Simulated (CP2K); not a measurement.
# CH3F (fluoromethane) at AM1

What is the vertical singlet–triplet gap of CH3F (fluoromethane) at AM1? 

The calculation is run with CP2K 2026.2.

8 further runs of the same task are left out: 6 that didn't finish, 2 set aside as unsound or not needed.

**Experimental background.**

NIST CCCBDB quotes, for the gas: dipole moment 1.85 D.

The runs below are set against these values where they give the same quantity.

**1. The structure to begin with**

The species is CH3F (5 atoms), meant as a singlet with charge 0. As SMILES, `CF`. The shape is that of a PBE0-D4/def2-TZVP optimisation.

Bond lengths: C1–F2 1.376 Å, C1–H3 1.092 Å, C1–H4 1.092 Å, C1–H5 1.092 Å. Angles: F2–C1–H3 109.1°, F2–C1–H4 109.0°, F2–C1–H5 109.1°, H3–C1–H4 109.8°, H3–C1–H5 109.9°, H4–C1–H5 109.9°.

**2. A single-point energy at AM1**

molecule.pdb

```
HETATM    1 C    MOL A   1      -0.051   0.033   0.008  1.00  0.00           C
HETATM    2 F    MOL A   1       1.094  -0.710  -0.169  1.00  0.00           F
HETATM    3 H    MOL A   1      -0.919  -0.627  -0.058  1.00  0.00           H
HETATM    4 H    MOL A   1      -0.105   0.796  -0.772  1.00  0.00           H
HETATM    5 H    MOL A   1      -0.020   0.508   0.991  1.00  0.00           H
END
```

mol.inp

```
&FORCE_EVAL
  METHOD Quickstep
  &DFT
    &QS
      METHOD AM1
      EPS_DEFAULT 1.0E-10
      &SE
        &COULOMB
          CUTOFF [angstrom] 50
          RC_RANGE [angstrom] 0
        &END COULOMB
        &EXCHANGE
          CUTOFF [angstrom] 50
          RC_RANGE [angstrom] 0
        &END EXCHANGE
      &END SE
    &END QS
    &POISSON
      PERIODIC NONE
      POISSON_SOLVER ANALYTIC
    &END POISSON
    &SCF
      SCF_GUESS ATOMIC
      EPS_SCF 1.0E-07
      MAX_SCF 150
      ADDED_MOS 8
      &DIAGONALIZATION
        ALGORITHM STANDARD
      &END DIAGONALIZATION
      &MIXING
        METHOD DIRECT_P_MIXING
        ALPHA 0.4
      &END MIXING
    &END SCF
    &PRINT
      &MOMENTS
        PERIODIC F
        REFERENCE COM
        MAX_MOMENT 1
      &END MOMENTS
      &MO ON
        ENERGIES T
        OCCUPATION_NUMBERS T
        NDIGITS 6
        &EACH
          QS_SCF 0
        &END EACH
        ADD_LAST NUMERIC
      &END MO
      &HIRSHFELD OFF
      &END HIRSHFELD
    &END PRINT
  &END DFT
  &SUBSYS
    &CELL
      ABC 18 17.5 17.8
      PERIODIC NONE
    &END CELL
    &TOPOLOGY
      COORD_FILE_NAME molecule.pdb
      COORD_FILE_FORMAT PDB
      CONN_FILE_FORMAT OFF
      &CENTER_COORDINATES
      &END CENTER_COORDINATES
    &END TOPOLOGY
  &END SUBSYS
&END FORCE_EVAL

&GLOBAL
  PROJECT_NAME mol
  RUN_TYPE ENERGY
  PRINT_LEVEL MEDIUM
&END GLOBAL
```

Run with:

```bash
$ OMP_NUM_THREADS=1 cp2k.psmp -i mol.inp > mol.out 2>&1
```

The program printed:

```text
CP2K| version string:                                       CP2K version 2026.2
[...]
 GLOBAL| Method name                                                        CP2K
[...]
 GLOBAL| Run type                                                         ENERGY
[...]
 *** WARNING in qs_environment.F:2210 :: More added MOs requested than     ***
 *** available. The full set of unoccupied MOs will be used. Use           ***
 *** 'ADDED_MOS -1' to always use all available MOs and to get rid of this ***
[...]
                             - Atoms:                                          5
[...]
                             - Spherical basis functions:                     11
[...]
 Number of electrons:                                                         14
[...]
     1 P_Mix/Diag. 0.40E+00    0.0     0.75755499       -21.0394079514 -2.10E+01
[...]
    15 DIIS/Diag.  0.58E-07    0.0     0.00000006       -24.0673579690 -4.74E-12
  *** SCF run converged in    15 steps ***
  Core-core repulsion energy [eV]:                            521.25124862931875
  Core Hamiltonian energy [eV]:                             -1070.61405787769172
  Two-electron integral energy [eV]:                         -211.08661371597972
  Electronic energy [eV]:                                   -1176.15736473568154
  Total energy [eV]:                                         -654.90611610636279
  Atomic reference energy [eV]:                               652.30336619073694
  Heat of formation [kcal/mol]:                               -60.02084367920036
[...]
 SE_DIPOLE| Moment [Debye]          1.34675678      -0.87383170      -0.20816822
 SE_DIPOLE| Derivative [a.u.]       0.00000000       0.00000000       0.00000000
 ENERGY| Total FORCE_EVAL ( QS ) energy [hartree]            -24.067357968954234
[...]
```

Run time: 0.26 s. Hardware: 1 thread of Arm Neoverse V1, shared host.

**3. The triplet, same level**

molecule.pdb is that of step 2.

mol.inp

```
&GLOBAL
 PROJECT_NAME mol
 RUN_TYPE ENERGY
 PRINT_LEVEL MEDIUM
&END GLOBAL

&FORCE_EVAL
 METHOD QUICKSTEP
 &DFT
  CHARGE 0
  MULTIPLICITY 3
  LSD T
  &QS
   METHOD AM1
   EPS_DEFAULT 1.0E-10
   &SE
    &COULOMB
     CUTOFF [angstrom] 50
     RC_RANGE [angstrom] 0
    &END COULOMB
    &EXCHANGE
     CUTOFF [angstrom] 50
     RC_RANGE [angstrom] 0
    &END EXCHANGE
   &END SE
  &END QS
  &POISSON
   PERIODIC NONE
   POISSON_SOLVER ANALYTIC
  &END POISSON
  &SCF
   SCF_GUESS ATOMIC
   EPS_SCF 1.0E-07
   MAX_SCF 40
   &OT ON
    MINIMIZER CG
    PRECONDITIONER FULL_SINGLE_INVERSE
   &END OT
   &OUTER_SCF
    EPS_SCF 1.0E-07
    MAX_SCF 10
   &END OUTER_SCF
  &END SCF
  &PRINT
   &MOMENTS
    PERIODIC F
    REFERENCE COM
    MAX_MOMENT 1
   &END MOMENTS
   &MO_CUBES
    NLUMO 3
    NHOMO -1
    WRITE_CUBE F
   &END MO_CUBES
   &HIRSHFELD OFF
   &END HIRSHFELD
  &END PRINT
 &END DFT
 &SUBSYS
  &CELL
   ABC [angstrom] 18 17.5 17.8
   PERIODIC NONE
  &END CELL
  &TOPOLOGY
   COORD_FILE_NAME molecule.pdb
   COORD_FILE_FORMAT PDB
   CONN_FILE_FORMAT OFF
   &CENTER_COORDINATES
   &END CENTER_COORDINATES
  &END TOPOLOGY
 &END SUBSYS
&END FORCE_EVAL
```

Run with:

```bash
$ OMP_NUM_THREADS=1 cp2k.psmp -i mol.inp > mol.out 2>&1
```

The program printed:

```text
CP2K| version string:                                       CP2K version 2026.2
[...]
 GLOBAL| Method name                                                        CP2K
[...]
 GLOBAL| Run type                                                         ENERGY
[...]
                             - Atoms:                                          5
[...]
                             - Spherical basis functions:                     11
[...]
 Number of electrons:                                                          8
[...]
     1 OT CG       0.80E-01    0.0     0.31612260       -21.3846007830 -2.14E+01
[...]
    24 OT CG       0.35E+00    0.0     0.00000007       -23.8540940637 -6.39E-13
  *** SCF run converged in    24 steps ***
  Core-core repulsion energy [eV]:                            521.25124862931875
  Core Hamiltonian energy [eV]:                             -1043.15984649733514
  Two-electron integral energy [eV]:                         -254.38862449956335
  Electronic energy [eV]:                                   -1170.35415874711680
  Total energy [eV]:                                         -649.10291011779805
  Atomic reference energy [eV]:                               652.30336619073694
  Heat of formation [kcal/mol]:                                73.80427620139911
[...]
 SE_DIPOLE| Moment [Debye]          0.27969726       0.18487490       0.07481184
 SE_DIPOLE| Derivative [a.u.]       0.00000000       0.00000000       0.00000000
 *** WARNING in qs_scf_post_se.F:140 :: Printing of MO cube files not ***
 *** implemented for Semi-Empirical method.                           ***
 ENERGY| Total FORCE_EVAL ( QS ) energy [hartree]            -23.854094063702075
[...]
```

Wall time 1.9 s (1 thread of Arm Neoverse V1, shared host).

**4. Summary of results**

Level: AM1.

```
                                        quantity           value
                           singlet: total energy    -24.06736 Eh
                          singlet: dipole moment          1.62 D
                            singlet: HOMO energy       -12.18 eV
                            singlet: LUMO energy         3.93 eV
                          singlet: HOMO–LUMO gap        16.11 eV
                      singlet: heat of formation  -60.0 kcal/mol
                           triplet: total energy    -23.85409 Eh
                          triplet: dipole moment          0.34 D
                      triplet: heat of formation   73.8 kcal/mol
vertical energy of the triplet above the singlet        5.803 eV
```

At this shape the triplet lies 5.80 eV (560 kJ/mol) above the singlet. Experiment gives 1.85 D for the dipole moment (NIST CCCBDB), so the computed value is 0.23 D (12 %) too low.
